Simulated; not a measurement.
**C₄H₈O: a few steps of dynamics**

Aim: follow C₄H₈O for 50 steps at constant energy (1500 K) and see how far bonds stretch and how energy moves between motion and potential.

The runs use an electronic-structure code, Gaussian basis; revPBE/6-31G*.

## Step 1: The geometry

An earlier PBE0-D4 in a triple-zeta def2 set relaxation fixed the geometry.

SMILES `CCC1CO1`, 13 atoms, charge 0, spin multiplicity 1.

Atoms are counted from 1 here; the program's logs count them from 0.

Bond lengths: C1–C2 1.520 Å, C1–H6 1.092 Å, C1–H7 1.093 Å, C1–H8 1.093 Å, C2–C3 1.499 Å, C2–H9 1.095 Å, C2–H10 1.094 Å, C3–C4 1.459 Å, C3–O5 1.418 Å, C3–H11 1.091 Å, C4–O5 1.419 Å, C4–H12 1.088 Å, C4–H13 1.087 Å. Angles: C2–C1–H6 111.1°, C2–C1–H7 111.3°, C2–C1–H8 111.2°, H6–C1–H7 107.6°, H6–C1–H8 107.9°, H7–C1–H8 107.6°, C1–C2–C3 112.0°, C1–C2–H9 110.1°, C1–C2–H10 110.7°, C3–C2–H9 108.8°, C3–C2–H10 108.5°, H9–C2–H10 106.6°, C2–C3–C4 122.0°, C2–C3–O5 117.2°, C2–C3–H11 115.4°, C4–C3–O5 59.1°, C4–C3–H11 117.2°, O5–C3–H11 113.6° and more.

Geometry (Å):

```csv
atom,x (Å),y (Å),z (Å)
C1,-0.8827,1.0120,1.0162
C2,-0.0345,0.8502,-0.2352
C3,0.8212,-0.3788,-0.1775
C4,0.3950,-1.6460,-0.7618
O5,1.3745,-0.8414,-1.3988
H6,-1.4868,1.9199,0.9679
H7,-0.2597,1.0773,1.9123
H8,-1.5606,0.1645,1.1458
H9,0.6121,1.7244,-0.3664
H10,-0.6663,0.7911,-1.1265
H11,1.5155,-0.4264,0.6628
H12,-0.5656,-1.6957,-1.2706
H13,0.7582,-2.5859,-0.3533
```

## Step 2: The run

in.yaml

```yaml
crystal:
  periodic: [false, false, false]
  atoms:
    - {symbol: C, position_ang: [-0.882727, 1.011978, 1.016176]}
    - {symbol: C, position_ang: [-0.034521, 0.850191, -0.235192]}
    - {symbol: C, position_ang: [0.821243, -0.378806, -0.177497]}
    - {symbol: C, position_ang: [0.395039, -1.646011, -0.761838]}
    - {symbol: O, position_ang: [1.374500, -0.841367, -1.398766]}
    - {symbol: H, position_ang: [-1.486772, 1.919914, 0.967877]}
    - {symbol: H, position_ang: [-0.259689, 1.077323, 1.912287]}
    - {symbol: H, position_ang: [-1.560604, 0.164469, 1.145756]}
    - {symbol: H, position_ang: [0.612146, 1.724425, -0.366416]}
    - {symbol: H, position_ang: [-0.666317, 0.791149, -1.126456]}
    - {symbol: H, position_ang: [1.515508, -0.426371, 0.662826]}
    - {symbol: H, position_ang: [-0.565574, -1.695673, -1.270620]}
    - {symbol: H, position_ang: [0.758169, -2.585922, -0.353339]}
basis:
  gaussian: {orbitals: "6-31G*"}
hamiltonian: {xc: {name: revPBE}}
md: {timestep: 2 fs, n_steps: 50, ensemble: nve, temperature: 1500, initial_velocities: maxwell_boltzmann, seed: 774}
```

Started as:

```sh
$ dft run in.yaml --threads 4 --pin off --events-out ev --progress --plain --max-ram 10444MiB
```

Standard output:

```text
Functional definition: revPBE
  name "revPBE"
  cite "Zhang & Yang, Phys. Rev. Lett. 80, 890 (1998) doi:10.1103/PhysRevLett.80.890"
  cite "Perdew, Burke & Ernzerhof, Phys. Rev. Lett. 77, 3865 (1996) doi:10.1103/PhysRevLett.77.3865"
  parameter kappa = 1.245
  parameter beta = 0.06672455060314922
  exchange = pbe_x(kappa = kappa, mu = beta*pi^2/3)
  correlation = pbe_c(beta = beta)
1155 factors; their error is unknown
mean field evaluation 1: about -6314.4454 eV, gradient 5.8e1 eV
mean field evaluation 2: about -6307.0578 eV, gradient 8.0e1 eV
mean field evaluation 4: about -6322.5307 eV, gradient 6.4e0 eV
mean field evaluation 8: about -6322.5167 eV, gradient 4.1e-1 eV
mean field evaluation 16: about -6322.5170 eV, gradient 2.9e-5 eV
mean field -6322.51703907 eV, -232.3482156297 hartree, gradient 2.9e-5 eV, S^2 0.000000; 0 other end points of the search recorded, 0 dependent functions left out
the calculation of the forces begins
reference -6322.51706438 eV, -232.3482165599 hartree; 20, 20 occupied and 71, 71 virtual orbitals, 1155 factors
md step     0: t =     0.00 fs  T =  1500.0 K  F+E_penalty+E_count = -6322.51703907 eV  E_kin = 2.132790 eV  conserved = -6320.38424908 eV  (27 SCF iters)
these checks for a lower state are left out or cut short: starts, cluster_reference, orbital_swaps, neighbouring_geometries, increment
1155 factors; their error is unknown
mean field -6321.64515827 eV, -232.3161746013 hartree, gradient 1.1e-5 eV, S^2 0.000000; 0 other end points of the search recorded, 0 dependent functions left out
the calculation of the forces begins
reference -6321.64518441 eV, -232.3161755619 hartree; 20, 20 occupied and 71, 71 virtual orbitals, 1155 factors
md step     1: t =     2.00 fs  T =  1090.7 K  F+E_penalty+E_count = -6321.64515827 eV  E_kin = 1.550890 eV  conserved = -6320.09426777 eV  (30 SCF iters)
these checks for a lower state are left out or cut short: starts, cluster_reference, orbital_swaps, neighbouring_geometries, increment
1155 factors; their error is unknown
mean field -6321.32286863 eV, -232.3043306758 hartree, gradient 1.4e-5 eV, S^2 0.000000; 0 other end points of the search recorded, 0 dependent functions left out
the calculation of the forces begins
reference -6321.32289575 eV, -232.3043316724 hartree; 20, 20 occupied and 71, 71 virtual orbitals, 1155 factors
md step     2: t =     4.00 fs  T =   787.2 K  F+E_penalty+E_count = -6321.32286863 eV  E_kin = 1.119272 eV  conserved = -6320.20359704 eV  (30 SCF iters)
[... from here on, the SCF cycles and remarks between the steps are left out ...]
md step     3: t =     6.00 fs  T =   382.2 K  F+E_penalty+E_count = -6320.67038777 eV  E_kin = 0.543448 eV  conserved = -6320.12693956 eV  (30 SCF iters)
md step     4: t =     8.00 fs  T =   422.9 K  F+E_penalty+E_count = -6320.72482078 eV  E_kin = 0.601244 eV  conserved = -6320.12357698 eV  (30 SCF iters)
md step     5: t =    10.00 fs  T =   885.6 K  F+E_penalty+E_count = -6321.50735878 eV  E_kin = 1.259164 eV  conserved = -6320.24819517 eV  (29 SCF iters)
md step     6: t =    12.00 fs  T =   853.6 K  F+E_penalty+E_count = -6321.33098393 eV  E_kin = 1.213753 eV  conserved = -6320.11723128 eV  (30 SCF iters)
md step     7: t =    14.00 fs  T =   867.3 K  F+E_penalty+E_count = -6321.53671271 eV  E_kin = 1.233159 eV  conserved = -6320.30355414 eV  (31 SCF iters)
md step     8: t =    16.00 fs  T =   704.2 K  F+E_penalty+E_count = -6321.21907664 eV  E_kin = 1.001330 eV  conserved = -6320.21774625 eV  (29 SCF iters)
md step     9: t =    18.00 fs  T =   627.4 K  F+E_penalty+E_count = -6321.09756647 eV  E_kin = 0.892108 eV  conserved = -6320.20545887 eV  (30 SCF iters)
md step    10: t =    20.00 fs  T =   844.4 K  F+E_penalty+E_count = -6321.46292390 eV  E_kin = 1.200567 eV  conserved = -6320.26235714 eV  (29 SCF iters)
md step    11: t =    22.00 fs  T =   740.6 K  F+E_penalty+E_count = -6321.30329582 eV  E_kin = 1.052997 eV  conserved = -6320.25029891 eV  (29 SCF iters)
md step    12: t =    24.00 fs  T =   721.4 K  F+E_penalty+E_count = -6321.35819327 eV  E_kin = 1.025765 eV  conserved = -6320.33242780 eV  (29 SCF iters)
md step    13: t =    26.00 fs  T =   743.7 K  F+E_penalty+E_count = -6321.35020072 eV  E_kin = 1.057368 eV  conserved = -6320.29283268 eV  (29 SCF iters)
md step    14: t =    28.00 fs  T =   659.1 K  F+E_penalty+E_count = -6321.20077809 eV  E_kin = 0.937132 eV  conserved = -6320.26364586 eV  (30 SCF iters)
md step    15: t =    30.00 fs  T =   796.5 K  F+E_penalty+E_count = -6321.41124898 eV  E_kin = 1.132580 eV  conserved = -6320.27866876 eV  (30 SCF iters)
md step    16: t =    32.00 fs  T =   928.5 K  F+E_penalty+E_count = -6321.69077592 eV  E_kin = 1.320262 eV  conserved = -6320.37051427 eV  (30 SCF iters)
md step    17: t =    34.00 fs  T =   725.8 K  F+E_penalty+E_count = -6321.16481558 eV  E_kin = 1.031955 eV  conserved = -6320.13286071 eV  (30 SCF iters)
md step    18: t =    36.00 fs  T =   924.4 K  F+E_penalty+E_count = -6321.66298648 eV  E_kin = 1.314378 eV  conserved = -6320.34860837 eV  (52 SCF iters)
md step    19: t =    38.00 fs  T =   670.2 K  F+E_penalty+E_count = -6321.18934966 eV  E_kin = 0.952934 eV  conserved = -6320.23641536 eV  (30 SCF iters)
md step    20: t =    40.00 fs  T =   666.3 K  F+E_penalty+E_count = -6321.18709609 eV  E_kin = 0.947438 eV  conserved = -6320.23965830 eV  (30 SCF iters)
md step    21: t =    42.00 fs  T =   871.0 K  F+E_penalty+E_count = -6321.58423805 eV  E_kin = 1.238479 eV  conserved = -6320.34575894 eV  (30 SCF iters)
md step    22: t =    44.00 fs  T =   643.9 K  F+E_penalty+E_count = -6321.03425899 eV  E_kin = 0.915568 eV  conserved = -6320.11869085 eV  (30 SCF iters)
md step    23: t =    46.00 fs  T =   848.1 K  F+E_penalty+E_count = -6321.57178692 eV  E_kin = 1.205855 eV  conserved = -6320.36593207 eV  (30 SCF iters)
md step    24: t =    48.00 fs  T =   679.2 K  F+E_penalty+E_count = -6321.22909323 eV  E_kin = 0.965737 eV  conserved = -6320.26335582 eV  (30 SCF iters)
md step    25: t =    50.00 fs  T =   580.9 K  F+E_penalty+E_count = -6321.06612808 eV  E_kin = 0.825977 eV  conserved = -6320.24015065 eV  (29 SCF iters)
md step    26: t =    52.00 fs  T =   791.5 K  F+E_penalty+E_count = -6321.43914244 eV  E_kin = 1.125404 eV  conserved = -6320.31373823 eV  (30 SCF iters)
md step    27: t =    54.00 fs  T =   708.8 K  F+E_penalty+E_count = -6321.28452593 eV  E_kin = 1.007788 eV  conserved = -6320.27673800 eV  (30 SCF iters)
md step    28: t =    56.00 fs  T =   717.2 K  F+E_penalty+E_count = -6321.38376557 eV  E_kin = 1.019725 eV  conserved = -6320.36404091 eV  (30 SCF iters)
md step    29: t =    58.00 fs  T =   641.7 K  F+E_penalty+E_count = -6321.22537167 eV  E_kin = 0.912383 eV  conserved = -6320.31298850 eV  (30 SCF iters)
md step    30: t =    60.00 fs  T =   480.4 K  F+E_penalty+E_count = -6320.94102069 eV  E_kin = 0.683034 eV  conserved = -6320.25798671 eV  (30 SCF iters)
md step    31: t =    62.00 fs  T =   755.4 K  F+E_penalty+E_count = -6321.37738292 eV  E_kin = 1.074020 eV  conserved = -6320.30336321 eV  (30 SCF iters)
md step    32: t =    64.00 fs  T =  1000.8 K  F+E_penalty+E_count = -6321.81956263 eV  E_kin = 1.423032 eV  conserved = -6320.39653089 eV  (28 SCF iters)
md step    33: t =    66.00 fs  T =   837.3 K  F+E_penalty+E_count = -6321.41057904 eV  E_kin = 1.190542 eV  conserved = -6320.22003707 eV  (30 SCF iters)
md step    34: t =    68.00 fs  T =   786.4 K  F+E_penalty+E_count = -6321.45579972 eV  E_kin = 1.118192 eV  conserved = -6320.33760809 eV  (30 SCF iters)
md step    35: t =    70.00 fs  T =   509.8 K  F+E_penalty+E_count = -6320.96471396 eV  E_kin = 0.724841 eV  conserved = -6320.23987338 eV  (30 SCF iters)
md step    36: t =    72.00 fs  T =   622.5 K  F+E_penalty+E_count = -6321.13965794 eV  E_kin = 0.885130 eV  conserved = -6320.25452774 eV  (29 SCF iters)
md step    37: t =    74.00 fs  T =  1076.9 K  F+E_penalty+E_count = -6321.85644719 eV  E_kin = 1.531148 eV  conserved = -6320.32529911 eV  (29 SCF iters)
md step    38: t =    76.00 fs  T =  1214.1 K  F+E_penalty+E_count = -6322.04393624 eV  E_kin = 1.726265 eV  conserved = -6320.31767074 eV  (30 SCF iters)
md step    39: t =    78.00 fs  T =  1086.6 K  F+E_penalty+E_count = -6321.88999764 eV  E_kin = 1.545010 eV  conserved = -6320.34498798 eV  (29 SCF iters)
md step    40: t =    80.00 fs  T =   713.2 K  F+E_penalty+E_count = -6321.28965022 eV  E_kin = 1.014050 eV  conserved = -6320.27559979 eV  (30 SCF iters)
md step    41: t =    82.00 fs  T =   391.2 K  F+E_penalty+E_count = -6320.80693041 eV  E_kin = 0.556236 eV  conserved = -6320.25069468 eV  (30 SCF iters)
md step    42: t =    84.00 fs  T =   444.1 K  F+E_penalty+E_count = -6320.92111017 eV  E_kin = 0.631474 eV  conserved = -6320.28963623 eV  (30 SCF iters)
md step    43: t =    86.00 fs  T =   527.7 K  F+E_penalty+E_count = -6321.04416758 eV  E_kin = 0.750258 eV  conserved = -6320.29390912 eV  (31 SCF iters)
md step    44: t =    88.00 fs  T =   836.8 K  F+E_penalty+E_count = -6321.55238967 eV  E_kin = 1.189793 eV  conserved = -6320.36259710 eV  (29 SCF iters)
md step    45: t =    90.00 fs  T =   932.0 K  F+E_penalty+E_count = -6321.63718237 eV  E_kin = 1.325233 eV  conserved = -6320.31194922 eV  (29 SCF iters)
md step    46: t =    92.00 fs  T =   773.6 K  F+E_penalty+E_count = -6321.37791719 eV  E_kin = 1.099928 eV  conserved = -6320.27798937 eV  (30 SCF iters)
md step    47: t =    94.00 fs  T =   786.7 K  F+E_penalty+E_count = -6321.43317173 eV  E_kin = 1.118588 eV  conserved = -6320.31458408 eV  (30 SCF iters)
md step    48: t =    96.00 fs  T =   714.3 K  F+E_penalty+E_count = -6321.33094511 eV  E_kin = 1.015608 eV  conserved = -6320.31533690 eV  (30 SCF iters)
md step    49: t =    98.00 fs  T =   596.9 K  F+E_penalty+E_count = -6321.08220487 eV  E_kin = 0.848709 eV  conserved = -6320.23349555 eV  (30 SCF iters)
these checks for a lower state are left out or cut short: starts, cluster_reference, orbital_swaps, neighbouring_geometries, increment
1155 factors; their error is unknown
mean field -6321.31067524 eV, -232.3038825768 hartree, gradient 1.2e-5 eV, S^2 0.000000; 0 other end points of the search recorded, 0 dependent functions left out
the calculation of the forces begins
reference -6321.31070152 eV, -232.3038835425 hartree; 20, 20 occupied and 71, 71 virtual orbitals, 1155 factors
1155 factors; their error is unknown
mean field evaluation 416: about -6321.3107 eV, gradient 3.8e-3 eV
mean field -6321.31067524 eV, -232.3038825768 hartree, gradient 1.1e-5 eV, S^2 0.000000; 1 other end points of the search recorded, 0 dependent functions left out
the calculation of the forces begins
reference -6321.31070152 eV, -232.3038835425 hartree; 20, 20 occupied and 71, 71 virtual orbitals, 1155 factors
md step    50: t =   100.00 fs  T =   687.1 K  F+E_penalty+E_count = -6321.31067524 eV  E_kin = 0.976894 eV  conserved = -6320.33378123 eV  (51 SCF iters)
Total energy: -6321.31070152 eV, -232.3038835425 hartree
Atom 0 at    -0.802004     1.054970     0.986631 Å, force    -1.525182    -1.009414     2.749752 eV/Å
Atom 1 at    -0.054875     0.861595    -0.265930 Å, force     0.778544     2.861462    -1.111254 eV/Å
Atom 2 at     0.729284    -0.399611    -0.128141 Å, force     2.195772    -0.624237    -0.733990 eV/Å
Atom 3 at     0.398943    -1.735431    -0.852082 Å, force     0.218263     2.682976     2.417657 eV/Å
Atom 4 at     1.395110    -0.796661    -1.342018 Å, force    -1.106650    -0.702292    -1.425535 eV/Å
Atom 5 at    -1.664930     1.743207     1.024581 Å, force     0.195835     0.165889    -0.414576 eV/Å
Atom 6 at    -0.232560     1.216680     1.949294 Å, force     0.052885     0.032308    -0.876701 eV/Å
Atom 7 at    -1.204206     0.028043     1.084563 Å, force    -0.791408     0.128744     0.857169 eV/Å
Atom 8 at     0.650014     1.808535    -0.371176 Å, force    -0.825893    -1.736263    -0.538784 eV/Å
Atom 9 at    -0.815460     0.861940    -1.094230 Å, force     0.795022    -0.140931     0.094445 eV/Å
Atom 10 at     1.505661    -0.296938     0.670075 Å, force    -0.654572    -0.617808     0.089516 eV/Å
Atom 11 at    -0.687694    -1.820738    -0.950812 Å, force    -0.220490     0.362224    -1.743381 eV/Å
Atom 12 at     0.798824    -2.615740    -0.435571 Å, force     0.887874    -1.402657     0.635683 eV/Å
Dipole moment:    -0.257535    -0.033606     0.271060 e Å
```

Wall time 23 s (4 threads of Intel Xeon 6975P-C, shared host).

## Step 3: Frames and traces

Every 4 steps, with energies from the start:

```csv
time (fs),T (K),potential (meV),conserved (meV),C4–H12 (Å)
0.0,1500,0.0,0.00,1.088
8.0,423,1792.2,260.67,1.280
16.0,704,1298.0,166.50,1.236
24.0,721,1158.8,51.82,1.036
32.0,929,826.3,13.73,1.102
40.0,666,1329.9,144.59,1.258
48.0,679,1287.9,120.89,1.250
56.0,717,1133.3,20.21,1.041
64.0,1001,697.5,-12.28,1.094
72.0,623,1377.4,129.72,1.278
80.0,713,1227.4,108.65,1.173
88.0,837,964.6,21.65,1.015
96.0,714,1186.1,68.91,1.109
```

Positions (Å) and forces (eV/Å) at 100.0 fs:

```xyz
13

C    -0.802    1.055    0.987   -1.525   -1.009    2.750
C    -0.055    0.862   -0.266    0.779    2.861   -1.111
C     0.729   -0.400   -0.128    2.196   -0.624   -0.734
C     0.399   -1.735   -0.852    0.218    2.683    2.418
O     1.395   -0.797   -1.342   -1.107   -0.702   -1.426
H    -1.665    1.743    1.025    0.196    0.166   -0.415
H    -0.233    1.217    1.949    0.053    0.032   -0.877
H    -1.204    0.028    1.085   -0.791    0.129    0.857
H     0.650    1.809   -0.371   -0.826   -1.736   -0.539
H    -0.815    0.862   -1.094    0.795   -0.141    0.094
H     1.506   -0.297    0.670   -0.655   -0.618    0.090
H    -0.688   -1.821   -0.951   -0.220    0.362   -1.743
H     0.799   -2.616   -0.436    0.888   -1.403    0.636
```

## Step 4: Results

```
                              quantity                           value
                                length              50 steps of 2.0 fs
     temperature, first and last frame                     1500, 687 K
              temperature, second half  mean 739 K, from 391 to 1214 K
                swing of the potential                        1847 meV
largest change of the conserved energy                      289.98 meV
                       range of C4–H12                0.956 to 1.292 Å
```

**Reading.** The conserved energy moves by 289.98 meV, 15.7 % of the potential's swing: the step is long for the fastest motion. C4–H12 swings most, by 0.34 Å; no bond breaks. A run of 100 fs gives no averages.
